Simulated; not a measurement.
With PBE+D3(BJ) (plane waves, PAW), Bi2Se3 in the trigonal phase (R-3m; Bi on 6c, Se on 3a, Se on 6c) relaxes to a = 4.145 Å, c = 28.433 Å. Bi has 6 nearest neighbours from 2.86 Å (octahedral); Se on 3a has 6 nearest neighbours from 3.07 Å (octahedral); Se on 6c has 3 nearest neighbours from 2.86 Å (trigonal pyramidal). Its formation energy from the elements is -0.40 eV/atom, with no fitted shifts.

It is gapped at this level: 0.16 eV (direct). The valence maximum lies at Γ and the conduction minimum at Γ. The electron mass is 0.094 mₑ (isotropic). The hole mass is 0.092, 0.13, 0.13 mₑ (principal values).

An equation-of-state fit gives a bulk modulus of 35.5 GPa.

Measured, for comparison: gap (eV) 0.30 [temperature not stated; as given in Sudong Park, Byungki Ryu, Journal of the Korean Physical Society (2016), arXiv:1610.06451] against 0.16 (no spin–orbit coupling); a (Å) 4.143 [temperature not stated; as given in Xin Luo, Michael B. Sullivan, Su Ying Quek, Physical Review B (2012), arXiv:1308.1523] against 4.145; c (Å) 28.636 [temperature not stated; as given in Xin Luo, Michael B. Sullivan, Su Ying Quek, Physical Review B (2012), arXiv:1308.1523] against 28.433. The calculation is for a static lattice.

The cell was relaxed with PBE+D3(BJ) under the symmetry of its start. The references are the lowest solids computed at this level, not always the standard phases. Scalar-relativistic: spin–orbit coupling is off unless named, which matters more the heavier the elements.

Potentials: the earlier of the program's two PAW sets.
